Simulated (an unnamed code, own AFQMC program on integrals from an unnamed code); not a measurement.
# CH4Si (singlet): quantum Monte Carlo beside coupled cluster at scale of all distances = 1.105, 6-31G

Aim: compute CH4Si (singlet) with auxiliary-field quantum Monte Carlo on the same integrals as coupled cluster, and set the energies side by side.

The runs use the unnamed code, Gaussian basis, and an in-house AFQMC program on its integrals; all values are calculated; 6-31G, frozen cores.

The runs, in order: PBE (unrestricted); r2SCAN (unrestricted); PBE0 (unrestricted); B3LYP (unrestricted); wB97M-V (unrestricted); B2PLYP (unrestricted); CCSD(T) on RHF; CCSDT(Q) on RHF; Phaseless AFQMC, CISD trial on RHF; Phaseless AFQMC, single-determinant trial on RHF; Free-projection AFQMC, CISD trial on RHF; UHF; CCSD(T) on UHF; CCSDT(Q) on UHF; Phaseless AFQMC, CISD trial on UHF; Phaseless AFQMC, single-determinant trial on UHF; Free-projection AFQMC, CISD trial on UHF.

9 further runs of the same task are left out: 9 that didn't finish.

**1. The geometry**

The geometry derives from a PBE0/def2-TZVP stationary point (not a proven minimum). All distances are scaled together.

6 atoms, charge 0, spin multiplicity 1.

Atoms are counted from 1 here; the program's logs count them from 0.

Bond lengths: Si1–C2 1.877 Å, Si1–H3 1.633 Å, Si1–H4 1.633 Å, C2–H5 1.198 Å, C2–H6 1.198 Å. Angles: C2–Si1–H3 122.7°, C2–Si1–H4 122.7°, H3–Si1–H4 114.7°, Si1–C2–H5 122.2°, Si1–C2–H6 122.2°, H5–C2–H6 115.7°.

**2. PBE (unrestricted)**

in.yaml reads:

```yaml
crystal:
  periodic: [false, false, false]
  atoms:
    - {symbol: Si, position_ang: [0.000000, 0.000000, 0.585527]}
    - {symbol: C, position_ang: [0.000000, 0.000000, -1.291624]}
    - {symbol: H, position_ang: [0.000000, 1.375124, 1.467029]}
    - {symbol: H, position_ang: [0.000000, -1.375124, 1.467029]}
    - {symbol: H, position_ang: [0.000000, 1.013804, -1.929119]}
    - {symbol: H, position_ang: [0.000000, -1.013804, -1.929119]}
basis:
  gaussian: {orbitals: 6-31G}
magnetization: {spin_polarized: true, initial_magnetization: 0}
hamiltonian: {xc: {name: PBE}}
output: {orbitals: {seedname: orbitals}}
```

Run with:

```bash
dft run in.yaml --threads 1 --pin off --events-out ev --progress --plain --max-ram 1382MiB
```

Standard output:

```text
Functional definition: PBE
  name "PBE"
  cite "Perdew, Burke & Ernzerhof, Phys. Rev. Lett. 77, 3865 (1996) doi:10.1103/PhysRevLett.77.3865"
  parent pbe
  parameter kappa = 0.804
  parameter beta = 0.06672455060314922
  exchange = pbe_x(kappa = kappa, mu = beta*pi^2/3)
  correlation = pbe_c(beta = beta)
395 factors; integrals over basis functions are off by at most 2.8e-4 eV
mean field evaluation 1: about -8961.8287 eV, gradient 3.8e1 eV
mean field evaluation 2: about -8930.0209 eV, gradient 6.4e1 eV
mean field evaluation 4: about -8969.6439 eV, gradient 7.4e0 eV
mean field evaluation 8: about -8970.1869 eV, gradient 3.8e-2 eV
mean field evaluation 16: about -8970.0161 eV, gradient 1.3e0 eV
mean field -8970.18692039 eV, -329.6482891133 hartree, gradient 7.3e-6 eV, S^2 0.000000; 1 other end points of the search recorded, 0 dependent functions left out
reference -8970.18694854 eV, -329.6482901478 hartree; 12, 12 occupied and 18, 18 virtual orbitals, 395 factors
Total energy: -8970.18694854 eV, -329.6482901478 hartree
```

Run time: 0.99 s. Hardware: 1 thread of Arm Neoverse V1, shared host.

From the report: ⟨S²⟩ of the determinant 0.000 (pure singlet: 0.00).

**3. r2SCAN (unrestricted)**

in.yaml, as its differences from that of step 2:

```diff
@@ -12,3 +12,2 @@
 magnetization: {spin_polarized: true, initial_magnetization: 0}
-hamiltonian: {xc: {name: PBE}}
-output: {orbitals: {seedname: orbitals}}
+hamiltonian: {xc: {name: r2SCAN}}
```

Launched as before.

Standard output:

```text
Functional definition: r2SCAN
  name "r2SCAN"
  cite "Furness, Kaplan, Ning, Perdew & Sun, J. Phys. Chem. Lett. 11, 8208 (2020) doi:10.1021/acs.jpclett.0c02405"
  cite "Furness, Kaplan, Ning, Perdew & Sun, J. Phys. Chem. Lett. 11, 9248 (2020) doi:10.1021/acs.jpclett.0c03077"
  parent r2scan
  parameter k0 = 0.174
  parameter k1 = 0.065
  parameter a1 = 4.9479
  exchange = r2scan_x(k0 = k0, k1 = k1, a1 = a1)
  correlation = r2scan_c
395 factors; integrals over basis functions are off by at most 2.8e-4 eV
mean field evaluation 1: about -8967.5491 eV, gradient 3.4e1 eV
mean field evaluation 2: about -8944.1273 eV, gradient 5.6e1 eV
mean field evaluation 4: about -8973.9412 eV, gradient 5.1e0 eV
mean field evaluation 8: about -8974.1815 eV, gradient 2.5e-2 eV
mean field evaluation 16: about -8974.1815 eV, gradient 3.4e-6 eV
mean field -8974.18148599 eV, -329.7950866915 hartree, gradient 3.3e-6 eV, S^2 0.000000; 1 other end points of the search recorded, 0 dependent functions left out
reference -8974.18149543 eV, -329.7950870382 hartree; 12, 12 occupied and 18, 18 virtual orbitals, 395 factors
Total energy: -8974.18149543 eV, -329.7950870382 hartree
```

Run time: 2.9 s. Hardware: 1 thread of Arm Neoverse V1, shared host.

From the report: ⟨S²⟩ of the determinant 0.000 (pure singlet: 0.00).

**4. PBE0 (unrestricted)**

in.yaml, as its differences from that of step 3:

```diff
@@ -12,2 +12,3 @@
 magnetization: {spin_polarized: true, initial_magnetization: 0}
-hamiltonian: {xc: {name: r2SCAN}}
+hamiltonian: {xc: {name: PBE0}}
+output: {orbitals: {seedname: orbitals}}
```

Same command.

Standard output:

```text
Functional definition: PBE0
  name "PBE0"
  cite "Adamo & Barone, J. Chem. Phys. 110, 6158 (1999) doi:10.1063/1.478522"
  cite "Perdew, Burke & Ernzerhof, Phys. Rev. Lett. 77, 3865 (1996) doi:10.1103/PhysRevLett.77.3865"
  parent pbe
  parameter a = 0.25
  parameter kappa = 0.804
  parameter beta = 0.06672455060314922
  exchange = (1 - a)*pbe_x(kappa = kappa, mu = beta*pi^2/3) + a*exact_x
  correlation = pbe_c(beta = beta)
395 factors; integrals over basis functions are off by at most 2.8e-4 eV
mean field evaluation 1: about -8965.7477 eV, gradient 2.9e1 eV
mean field evaluation 2: about -8951.5108 eV, gradient 4.8e1 eV
mean field evaluation 4: about -8970.7706 eV, gradient 1.8e0 eV
mean field evaluation 8: about -8970.7954 eV, gradient 6.0e-2 eV
mean field evaluation 16: about -8970.7955 eV, gradient 4.7e-6 eV
mean field -8970.79546531 eV, -329.6706527265 hartree, gradient 4.7e-6 eV, S^2 0.000000; 1 other end points of the search recorded, 0 dependent functions left out
reference -8970.79548630 eV, -329.6706534979 hartree; 12, 12 occupied and 18, 18 virtual orbitals, 395 factors
Total energy: -8970.79548630 eV, -329.6706534979 hartree
```

It took 1.2 s on 1 thread of Arm Neoverse V1, shared host.

From the report: ⟨S²⟩ of the determinant 0.000 (pure singlet: 0.00).

**5. B3LYP (unrestricted)**

in.yaml, as its differences from that of step 4:

```diff
@@ -12,3 +12,2 @@
 magnetization: {spin_polarized: true, initial_magnetization: 0}
-hamiltonian: {xc: {name: PBE0}}
-output: {orbitals: {seedname: orbitals}}
+hamiltonian: {xc: {name: B3LYP}}
```

The command is unchanged.

Standard output, cut to the lines that bear on the results:

```text
Functional definition: B3LYP
  name "B3LYP"
  cite "Stephens, Devlin, Chabalowski & Frisch, J. Phys. Chem. 98, 11623 (1994) doi:10.1021/j100096a001"
  cite "Becke, Phys. Rev. A 38, 3098 (1988) doi:10.1103/PhysRevA.38.3098"
  cite "Lee, Yang & Parr, Phys. Rev. B 37, 785 (1988) doi:10.1103/PhysRevB.37.785"
  cite "Vosko, Wilk & Nusair, Can. J. Phys. 58, 1200 (1980) doi:10.1139/p80-159"
[...]
395 factors; integrals over basis functions are off by at most 2.8e-4 eV
[...]
mean field -8976.30595099 eV, -329.8731593401 hartree, gradient 9.2e-6 eV, S^2 0.000000; 1 other end points of the search recorded, 0 dependent functions left out
reference -8976.30614859 eV, -329.8731666017 hartree; 12, 12 occupied and 18, 18 virtual orbitals, 395 factors
Total energy: -8976.30614859 eV, -329.8731666017 hartree
```

Wall time 1.6 s (1 thread of Arm Neoverse V1, shared host).

From the report: ⟨S²⟩ of the determinant 0.000 (pure singlet: 0.00).

**6. wB97M-V (unrestricted)**

in.yaml, as its differences from that of step 5:

```diff
@@ -12,2 +12,3 @@
 magnetization: {spin_polarized: true, initial_magnetization: 0}
-hamiltonian: {xc: {name: B3LYP}}
+hamiltonian: {xc: {name: wB97M-V}}
+output: {orbitals: {seedname: orbitals}}
```

Launched as before.

Standard output, cut to the lines that bear on the results:

```text
Functional definition: wB97M-V
  name "wB97M-V"
  cite "Mardirossian & Head-Gordon, J. Chem. Phys. 144, 214110 (2016) doi:10.1063/1.4952647"
  cite "Becke, J. Chem. Phys. 107, 8554 (1997) doi:10.1063/1.475007"
  cite "Vydrov & Van Voorhis, J. Chem. Phys. 133, 244103 (2010) doi:10.1063/1.3521275"
  # Of w^i u^j: cxij and so on, Table III.
[...]
  gx(w, u) = 1 - cx + cx01*u + cx10*w
  gss(w, u) = css00 + css04*u^4 + css10*w + css20*w^2 + css43*w^4*u^3
  gos(w, u) = cos00 + cos10*w + (cos20 + cos21*u)*w^2 + (cos60 + cos61*u)*w^6
[...]
      + integral(e_c_pw_mod_opposite_spin*gos(b97_w_opposite, b97_u_opposite)) + vv10(b, c)
395 factors; integrals over basis functions are off by at most 2.8e-4 eV
155 factors; integrals over basis functions are off by at most 5.5e-6 eV
[...]
mean field -8974.05695804 eV, -329.7905103739 hartree, gradient 2.4e-5 eV, S^2 0.000000; 1 other end points of the search recorded, 0 dependent functions left out
reference -8974.05699249 eV, -329.7905116398 hartree; 12, 12 occupied and 18, 18 virtual orbitals, 395 factors
Total energy: -8974.05699249 eV, -329.7905116398 hartree
```

Wall time 7 s (1 thread of Arm Neoverse V1, shared host).

From the report: ⟨S²⟩ of the determinant 0.000 (pure singlet: 0.00).

**7. B2PLYP (unrestricted)**

in.yaml, as its differences from that of step 6:

```diff
@@ -12,3 +12,3 @@
 magnetization: {spin_polarized: true, initial_magnetization: 0}
-hamiltonian: {xc: {name: wB97M-V}}
-output: {orbitals: {seedname: orbitals}}
+hamiltonian: {xc: {name: B2PLYP}}
+correlation: {electrons: outside_noble_gas}
```

Same command.

Standard output, cut to the lines that bear on the results:

```text
Functional definition: B2PLYP
  name "B2PLYP"
  cite "Grimme, J. Chem. Phys. 124, 034108 (2006) doi:10.1063/1.2148954"
  cite "Becke, Phys. Rev. A 38, 3098 (1988) doi:10.1103/PhysRevA.38.3098"
  cite "Lee, Yang & Parr, Phys. Rev. B 37, 785 (1988) doi:10.1103/PhysRevB.37.785"
[...]
395 factors; integrals over basis functions are off by at most 2.8e-4 eV
[...]
mean field -8968.19140272 eV, -329.5749551916 hartree, gradient 2.2e-6 eV, S^2 0.282676; 4 other end points of the search recorded, 0 dependent functions left out
6 core orbitals not correlated: weight in the atoms' cores, before any rotation towards them, 1.000 or more for the frozen orbitals, at most 0.000 for the correlated occupied ones
reference -8968.19152855 eV, -329.5749598157 hartree; 6, 6 occupied and 18, 18 virtual orbitals, 395 factors
second order -5.45551993 eV of doubles, -0.00000000 eV of singles
Total energy: -8969.66451893 eV, -329.6290912138 hartree
```

Wall time 2.7 s (1 thread of Arm Neoverse V1, shared host).

From the report: ⟨S²⟩ of the determinant 0.283 (pure singlet: 0.00).

**8. CCSD(T) on RHF**

in.yaml, as its differences from that of step 7:

```diff
@@ -11,4 +11,3 @@
   gaussian: {orbitals: 6-31G}
-magnetization: {spin_polarized: true, initial_magnetization: 0}
-hamiltonian: {xc: {name: B2PLYP}}
-correlation: {electrons: outside_noble_gas}
+magnetization: {spin_polarized: false}
+correlation: {method: ccsd_t, electrons: outside_noble_gas, hamiltonian_folder: ham}
```

Launched as before.

Standard output, cut to the lines that bear on the results:

```text
Functional definition: HF
  name "HF"
  cite "Fock, Z. Phys. 61, 126 (1930) doi:10.1007/BF01340294"
  parent pbe
[...]
395 factors; integrals over basis functions are off by at most 2.8e-4 eV
[...]
mean field -8950.86694205 eV, -328.9382930048 hartree, gradient 1.4e-6 eV, S^2 0.000000; 0 other end points of the search recorded, 0 dependent functions left out; unrestricted orbitals would lower it
6 core orbitals not correlated: weight in the atoms' cores, before any rotation towards them, 1.000 or more for the frozen orbitals, at most 0.000 for the correlated occupied ones
reference -8950.86694205 eV, -328.9382930048 hartree; 6, 6 occupied and 18, 18 virtual orbitals, 395 factors
second order -4.67352666 eV of doubles, -0.00000000 eV of singles
cycle   1  -5.09557224 eV  change   -4.2e-1 eV  update   8.9e-2
[...]
cycle   9  -5.58265575 eV  change    1.2e-5 eV  update   1.3e-5
perturbative correction -0.19079694 eV, -0.0070116582 hartree
Total energy: -8956.64039474 eV, -329.1504634777 hartree
```

Run time: 0.36 s. Hardware: 1 thread of Arm Neoverse V1, shared host.

From the report: correlation -5.7735 eV; T1 0.014; largest double amplitude 0.24.

This run also writes the integrals to the folder ham.

**9. CCSDT(Q) on RHF**

in.yaml, as its differences from that of step 8:

```diff
@@ -12,2 +12,2 @@
 magnetization: {spin_polarized: false}
-correlation: {method: ccsd_t, electrons: outside_noble_gas, hamiltonian_folder: ham}
+correlation: {method: ccsdt_q, electrons: outside_noble_gas}
```

Same command.

Standard output, cut to the lines that bear on the results:

```text
Functional definition: HF
  name "HF"
  cite "Fock, Z. Phys. 61, 126 (1930) doi:10.1007/BF01340294"
  parent pbe
[...]
692 factors; integrals over basis functions are off by at most 8.8e-8 eV
[...]
mean field -8950.86704820 eV, -328.9382969058 hartree, gradient 1.4e-6 eV, S^2 0.000000; 0 other end points of the search recorded, 0 dependent functions left out; unrestricted orbitals would lower it
6 core orbitals not correlated: weight in the atoms' cores, before any rotation towards them, 1.000 or more for the frozen orbitals, at most 0.000 for the correlated occupied ones
reference -8950.86704820 eV, -328.9382969058 hartree; 6, 6 occupied and 18, 18 virtual orbitals, 692 factors
second order -4.67359118 eV of doubles, -0.00000000 eV of singles
cycle   1  -5.09558548 eV  change   -4.2e-1 eV  update   9.9e-2
[...]
cycle  15  -5.78643920 eV  change   -4.9e-7 eV  update   1.6e-7
perturbative correction -0.01756578 eV, -0.0006455304 hartree
Total energy: -8956.67105318 eV, -329.1515901546 hartree
```

Wall time 1.9 s (1 thread of Arm Neoverse V1, shared host).

From the report: correlation -5.8040 eV; T1 0.013; largest double amplitude 0.25.

**10. Phaseless AFQMC, CISD trial on RHF**

It reads the integrals that the CCSD(T) run on this determinant wrote.

Run with:

```bash
afqmc ham --method phaseless --trial cisd --walkers 180 --populations 1 --least-time 40 --time-step 0.005 --steps-per-block 50 --equilibration-blocks 28 --max-blocks 300 --target-error 0.00042 --factor-cut 1e-05 --seed 6912 --release-times 0.24,0.51,0.99,1.62,2.4 --release-step 0.03 --release-every 4 --taylor-order 6
```

Standard output:

```text
orbitals 24  electrons 6 6  factors 166 of 395
reference energy -328.93829300 Eh
CCSD correlation -0.20515869 Eh in 10 cycles, weight of the determinant in the CISD state 0.8425
energy of the start -329.143452 Eh
 block  time / (1/Eh)  mean weight  energy / Eh
     1     0.250  1.0007  -329.139550
     2     0.500  0.9995  -329.139747
     3     0.750  1.0003  -329.140171
     4     1.000  0.9993  -329.143201
     5     1.250  0.9995  -329.144454
     6     1.500  0.9992  -329.141948
     7     1.750  1.0004  -329.144967
     8     2.000  0.9992  -329.145613
     9     2.250  0.9999  -329.143583
    10     2.500  0.9997  -329.146308
    17     4.250  0.9990  -329.146662
    25     6.250  0.9999  -329.155360
    33     8.250  1.0003  -329.150948
    41    10.250  1.0007  -329.147923
    49    12.250  0.9989  -329.148206
    57    14.250  1.0009  -329.146952
    65    16.250  1.0012  -329.162110
    73    18.250  1.0000  -329.153924
    81    20.250  1.0010  -329.152629
    89    22.250  1.0007  -329.153300
    97    24.250  1.0005  -329.153319
   105    26.250  1.0001  -329.148234
   113    28.250  0.9999  -329.149685
   121    30.250  0.9986  -329.146851
   129    32.250  0.9995  -329.154953
   137    34.250  0.9996  -329.148928
   145    36.250  1.0007  -329.143721
   153    38.250  0.9997  -329.145508
   161    40.250  1.0000  -329.152496
   169    42.250  1.0004  -329.149934
   177    44.250  0.9996  -329.156114
   185    46.250  0.9996  -329.150555
   193    48.250  1.0003  -329.150944
   201    50.250  1.0003  -329.152870
   209    52.250  1.0000  -329.152068
   217    54.250  1.0003  -329.153272
   225    56.250  1.0001  -329.150572
   233    58.250  1.0001  -329.148630
   241    60.250  1.0007  -329.150503
   249    62.250  1.0013  -329.148853
   257    64.250  1.0013  -329.151869
   265    66.250  1.0005  -329.152662
   273    68.250  1.0000  -329.151577
   281    70.250  0.9996  -329.148966
   289    72.250  1.0002  -329.152851
   297    74.250  0.9999  -329.150043
   305    76.250  1.0001  -329.152379
   313    78.250  1.0000  -329.151171
   321    80.250  1.0004  -329.161682
blocks merged  error / Eh  count
     1  0.000391  300
     2  0.000451  150
     4  0.000486  75
     8  0.000557  37
    16  0.000580  18
    32  0.000597  9
released: time / (1/Eh)  energy / Eh  error  mean overlap
  0.24  -329.150924  0.000388  1.0061
  0.51  -329.151213  0.000378  1.0039
  0.99  -329.151178  0.000353  1.0047
  1.62  -329.151211  0.000311  0.9996
  2.40  -329.151641  0.000376  0.9968
energy -329.150492 +/- 0.000580 Eh
```

Energy -8956.6412 ± 0.0158 eV. Caveats: constraint bias not in the error.

**11. Phaseless AFQMC, single-determinant trial on RHF**

It reads the integrals that the CCSD(T) run on this determinant wrote.

Run with:

```bash
afqmc ham --method phaseless --trial hf --walkers 360 --populations 1 --least-time 40 --time-step 0.005 --steps-per-block 20 --equilibration-blocks 112 --max-blocks 600 --target-error 0.00126 --factor-cut 1e-05 --seed 1371 --taylor-order 6
```

Standard output:

```text
orbitals 24  electrons 6 6  factors 166 of 395
reference energy -328.93829300 Eh
CCSD correlation -0.20515869 Eh in 10 cycles, weight of the determinant in the CISD state 0.8425
energy of the start -328.938293 Eh
 block  time / (1/Eh)  mean weight  energy / Eh
     1     0.100  1.0009  -328.968516
     2     0.200  1.0006  -328.991954
     3     0.300  1.0015  -329.015293
     4     0.400  1.0016  -329.037485
     5     0.500  1.0013  -329.044856
     6     0.600  1.0008  -329.056241
     7     0.700  1.0010  -329.070028
     8     0.800  1.0006  -329.083666
     9     0.900  1.0012  -329.086475
    10     1.000  1.0004  -329.092503
    18     1.800  1.0012  -329.122665
    35     3.500  1.0008  -329.148106
    52     5.200  1.0000  -329.146659
    69     6.900  0.9999  -329.132105
    86     8.600  1.0009  -329.127325
   103    10.300  0.9997  -329.129644
   120    12.000  1.0012  -329.153768
   137    13.700  1.0003  -329.158342
   154    15.400  1.0001  -329.134507
   171    17.100  1.0001  -329.158503
   188    18.800  0.9999  -329.149830
   205    20.500  0.9999  -329.143648
   222    22.200  1.0006  -329.149452
   239    23.900  1.0004  -329.148024
   256    25.600  1.0005  -329.126917
   273    27.300  1.0003  -329.134378
   290    29.000  1.0003  -329.149761
   307    30.700  1.0004  -329.156635
   324    32.400  1.0004  -329.152885
   341    34.100  0.9987  -329.129115
   358    35.800  1.0003  -329.152497
   375    37.500  1.0002  -329.142712
   392    39.200  1.0006  -329.143421
   409    40.900  0.9999  -329.141836
   426    42.600  1.0005  -329.121466
   443    44.300  0.9994  -329.139053
   460    46.000  1.0002  -329.145884
   477    47.700  0.9992  -329.138712
   494    49.400  1.0005  -329.175544
   511    51.100  0.9996  -329.137759
   528    52.800  1.0001  -329.148984
   545    54.500  1.0003  -329.170612
   562    56.200  0.9995  -329.155121
   579    57.900  1.0000  -329.156694
   596    59.600  0.9996  -329.166039
   613    61.300  0.9999  -329.162826
   630    63.000  0.9985  -329.136075
   647    64.700  0.9997  -329.136568
   664    66.400  0.9998  -329.144230
   681    68.100  0.9991  -329.135798
   698    69.800  1.0005  -329.147176
blocks merged  error / Eh  count
     1  0.000623  600
     2  0.000844  300
     4  0.001128  150
     8  0.001386  75
    16  0.001612  37
    32  0.001592  18
    64  0.001608  9
energy -329.148049 +/- 0.001612 Eh
```

Hardware: 1 thread of Arm Neoverse V1, shared host.

Energy -8956.5747 ± 0.0439 eV. Caveats: constraint bias not in the error.

**12. Free-projection AFQMC, CISD trial on RHF**

It reads the integrals that the CCSD(T) run on this determinant wrote.

Run with:

```bash
afqmc ham --method free --trial cisd --walkers 180 --time-step 0.03 --max-blocks 80 --target-error 0.00042 --factor-cut 1e-05 --seed 4658 --times 0,0.21,0.42,0.81,1.2,1.8,2.4,3 --taylor-order 8
```

Standard output:

```text
orbitals 24  electrons 6 6  factors 166 of 395
reference energy -328.93829300 Eh
CCSD correlation -0.20515869 Eh in 10 cycles, weight of the determinant in the CISD state 0.8425
repeat  energy at the last time / Eh  error
    10  -329.150725  0.001095
    20  -329.151037  0.000794
    30  -329.151624  0.000607
    40  -329.152045  0.000518
    50  -329.151916  0.000470
    60  -329.151777  0.000426
time / (1/Eh)  energy / Eh  error  mean overlap
  0.00  -329.142772  0.000320  1.1843
  0.21  -329.145823  0.000293  1.1783
  0.42  -329.147691  0.000304  1.1782
  0.81  -329.149112  0.000292  1.1924
  1.20  -329.150193  0.000267  1.1979
  1.80  -329.150866  0.000379  1.2069
  2.40  -329.151554  0.000340  1.1983
  3.00  -329.151776  0.000418  1.1884
energy -329.151776 +/- 0.000418 Eh
```

Hardware: 1 thread of Arm Neoverse V1, shared host.

Energy -8956.6761 ± 0.0114 eV. Caveats: remainder of the start not in the error.

(Continued in part 2 of 2.)
